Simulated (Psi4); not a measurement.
# C5H6 (2-methyl-1-buten-3-yne) at HF/def2-SVP

Aim: the vertical ionisation energy of C5H6 (2-methyl-1-buten-3-yne) at HF/def2-SVP, from 2 runs. 

The results are computed with Psi4 1.11.

1 further run of the same task is left out (set aside as unsound or not needed).

**Experimental background.**

NIST CCCBDB quotes, for the gas: dipole moment 0.51 D.

The results are compared with them further down.

### 1 The structure to begin with

The species is C5H6 (11 atoms), meant as a singlet with charge 0. As SMILES, `C#CC(=C)C`. Geometry: relaxed at PBE0-D4/def2-TZVP.

Bond lengths: C1–C2 1.203 Å, C2–C3 1.426 Å, C3–C4 1.335 Å, C3–C5 1.500 Å, C1–H6 1.064 Å, C4–H7 1.084 Å, C4–H8 1.082 Å, C5–H9 1.093 Å, C5–H10 1.093 Å, C5–H11 1.090 Å. Some angles: C1–C2–C3 177.6°, C2–C3–C4 120.8°, C2–C3–C5 116.1°, C4–C3–C5 123.1°, C2–C1–H6 179.2°, C3–C4–H7 120.7°, C3–C4–H8 121.4°, C3–C5–H9 110.6°, C3–C5–H10 110.6°, C3–C5–H11 110.8°.

### 2 A single-point energy at HF/def2-SVP

Input file c5h6.xyz:

```xyz
11
C5H6
C     -1.345100     1.765600     1.023600
C     -0.786700     0.836000     0.502900
C     -0.073000    -0.237900    -0.105500
C     -0.718400    -1.309500    -0.570900
C      1.416500    -0.080200    -0.182900
H     -1.852900     2.580700     1.482100
H     -0.174900    -2.125300    -1.033200
H     -1.795300    -1.393800    -0.500600
H      1.842600     0.040200     0.816500
H      1.678700     0.815000    -0.752400
H      1.874100    -0.947800    -0.659100
```

Input file calc.py:

```python
import psi4

psi4.set_memory('1600 MB')
psi4.set_num_threads(1)
psi4.set_output_file('psi4.out', False)

with open('c5h6.xyz') as f:
    atoms = ''.join(f.readlines()[2:])
molecule = psi4.geometry('0 1\n' + atoms + 'symmetry c1')

psi4.set_options({
    'reference': 'rhf',
    'puream': True,
    'e_convergence': 1e-09,
    'd_convergence': 1e-08,
    'scf_type': 'pk',
})

e_tot, wfn = psi4.energy('scf/def2-SVP', return_wfn=True)
print('E =', round(e_tot, 9))
for k, v in sorted(psi4.core.scalar_variables().items()):
    print(f'{k:45s} {v:18.10f}')
```

Started as:

```bash
$ python calc.py
```

psi4.out:

```text
[...]
  Running in c1 symmetry.
[...]
  Nuclear repulsion =  143.477209785200586
[...]
  Multiplicity = 1
[...]
  Nalpha       = 18
  Nbeta        = 18
[...]
    Number of basis functions: 100
[...]
   @RHF iter   1:  -192.50516000675998   -9.05381e-01   3.76471e-03 DIIS/ADIIS
[...]
   @RHF iter  13:  -192.60716705896743   -2.22258e-11   8.15188e-09 DIIS
[...]
    Orbital Energies [Eh]
    ---------------------
    Doubly Occupied:
       1A    -11.262404     2A    -11.240833     3A    -11.238853
       4A    -11.235181     5A    -11.233745     6A     -1.102500
       7A     -0.998424     8A     -0.936677     9A     -0.815128
      10A     -0.705452    11A     -0.660764    12A     -0.612707
      13A     -0.581445    14A     -0.545074    15A     -0.523871
      16A     -0.447166    17A     -0.396166    18A     -0.338424
[...]
  @RHF Final Energy:  -192.60716705896743
   => Energetics <=
    Nuclear Repulsion Energy =            143.4772097852005857
    One-Electron Energy =                -542.4191250100898287
    Two-Electron Energy =                 206.3347481659218374
    Total Energy =                       -192.6071670589674341
[...]
 Multipole Moments:
 ------------------------------------------------------------------------------------
     Multipole            Electronic (a.u.)      Nuclear  (a.u.)        Total (a.u.)
 ------------------------------------------------------------------------------------
 L = 1.  Multiply by 2.5417464519 to convert [e a0] to [Debye]
 Dipole X            :         -2.7247997            2.8788299            0.1540302
 Dipole Y            :          1.7922743           -1.8734358           -0.0811615
 Dipole Z            :          1.1760017           -1.2326114           -0.0566098
 Magnitude           :                                                    0.1830769
[...]
```

The script printed:

```text
E = -192.607167059
CURRENT ENERGY                                   -192.6071670590
CURRENT REFERENCE ENERGY                         -192.6071670590
DD SOLVATION ENERGY                                 0.0000000000
HF KINETIC ENERGY                                 191.5967432733
HF POTENTIAL ENERGY                              -384.2039103322
HF TOTAL ENERGY                                  -192.6071670590
HF VIRIAL RATIO                                     2.0052737002
NUCLEAR REPULSION ENERGY                          143.4772097852
ONE-ELECTRON ENERGY                              -542.4191250101
PCM POLARIZATION ENERGY                             0.0000000000
PE ENERGY                                           0.0000000000
SCF ITERATION ENERGY                             -192.6071670590
SCF ITERATIONS                                     13.0000000000
SCF TOTAL ENERGY                                 -192.6071670590
TWO-ELECTRON ENERGY                               206.3347481659
```

It took 4.2 s on 1 thread of Intel Xeon Platinum 8488C (Sapphire Rapids), shared host; peak memory 0.37 GiB.

### 3 The doublet cation: energy and forces at UHF/def2-SVP

Input file job.inp:

```
memory 1.6 GB

molecule geom {
  1 2
  C     -1.345100     1.765600     1.023600
  C     -0.786700     0.836000     0.502900
  C     -0.073000    -0.237900    -0.105500
  C     -0.718400    -1.309500    -0.570900
  C      1.416500    -0.080200    -0.182900
  H     -1.852900     2.580700     1.482100
  H     -0.174900    -2.125300    -1.033200
  H     -1.795300    -1.393800    -0.500600
  H      1.842600     0.040200     0.816500
  H      1.678700     0.815000    -0.752400
  H      1.874100    -0.947800    -0.659100
  symmetry c1
}

set {
  reference uhf
  puream true
  e_convergence 1e-09
  d_convergence 1e-08
  scf_type pk
  maxiter 200
}

gradient("hf/def2-SVP")
```

Started as:

```bash
$ psi4 -n 1 job.inp job.out
```

job.out (excerpt; [...] marks lines left out):

```text
[...]
  Running in c1 symmetry.
[...]
  Nuclear repulsion =  143.477209785200586
[...]
  Multiplicity = 2
[...]
  Nalpha       = 18
  Nbeta        = 17
[...]
    Number of basis functions: 100
[...]
   @UHF iter   1:  -192.22656768092713   -6.26788e-01   3.08446e-03 DIIS/ADIIS
[...]
   @UHF iter  25:  -192.31462288358142   -4.77485e-12   8.05674e-09 DIIS
[...]
   @S^2 Observed:                8.906214806E-01
[...]
  @UHF Final Energy:  -192.31462288358142
   => Energetics <=
    Nuclear Repulsion Energy =            143.4772097852005857
    One-Electron Energy =                -533.8760273610192826
    Two-Electron Energy =                 198.0841946922373040
    Total Energy =                       -192.3146228835814213
  UHF NO Occupations:
  HONO-2 :   16  A 1.9881731
  HONO-1 :   17  A 1.9431138
[...]
 Multipole Moments:
 ------------------------------------------------------------------------------------
     Multipole            Electronic (a.u.)      Nuclear  (a.u.)        Total (a.u.)
 ------------------------------------------------------------------------------------
 L = 1.  Multiply by 2.5417464519 to convert [e a0] to [Debye]
 Dipole X            :         -3.2558985            2.8788299           -0.3770686
 Dipole Y            :          1.6168296           -1.8734358           -0.2566062
 Dipole Z            :          1.1442619           -1.2326114           -0.0883495
 Magnitude           :                                                    0.4645784
[...]
  -Total Gradient:
     Atom            X                  Y                   Z
    ------   -----------------  -----------------  -----------------
       1        0.010641040306    -0.015218037124    -0.008680327578
       2       -0.022465903033     0.047345633711     0.025881271450
       3       -0.030876761171    -0.089867215718    -0.041440946112
       4        0.040469065120     0.058308321129     0.024778607401
       5       -0.006702436366     0.005313549268     0.003158003099
       6        0.002869712783    -0.005298575118    -0.002932721044
       7        0.000858563170    -0.000372427058    -0.000279549552
       8        0.000121860550     0.000749482185     0.000352563118
       9        0.002462819316     0.000318693275     0.000441054139
      10        0.002328603209     0.000628409480    -0.000327112705
      11        0.000293436115    -0.001907834030    -0.000950842216
[...]
```

Run time: 9 s. Hardware: 1 thread of Intel Xeon Platinum 8488C (Sapphire Rapids), shared host; peak memory 0.38 GiB.

### 4 What came out

Level: HF/def2-SVP.

| quantity | value |
| --- | --- |
| singlet C5H6: total energy | -192.60717 Eh |
| singlet C5H6: dipole moment | 0.47 D |
| singlet C5H6: HOMO energy | -9.21 eV |
| singlet C5H6: LUMO energy | 3.31 eV |
| singlet C5H6: HOMO–LUMO gap | 12.52 eV |
| doublet cation: total energy | -192.31462 Eh |
| doublet cation: HOMO energy (highest over α and β) | -17.14 eV |
| doublet cation: LUMO energy (lowest over α and β) | -6.81 eV |
| doublet cation: ⟨S²⟩ | 0.891 |
| doublet cation: largest force on an atom | 5.331 eV/Å |
| vertical ionisation energy (to the doublet cation) | 7.961 eV |

In words: Removing an electron at fixed nuclei costs 7.96 eV (768 kJ/mol). The negative HOMO energy of the first species, 9.21 eV, lies 1.25 eV above that difference. At HF/def2-SVP: Experiment gives 0.51 D for the dipole moment (NIST CCCBDB), so the computed value is 0.04 D (9 %) too low. ⟨S²⟩ (doublet cation) is 0.89 where a pure doublet has 0.75: the reference is spin-contaminated.
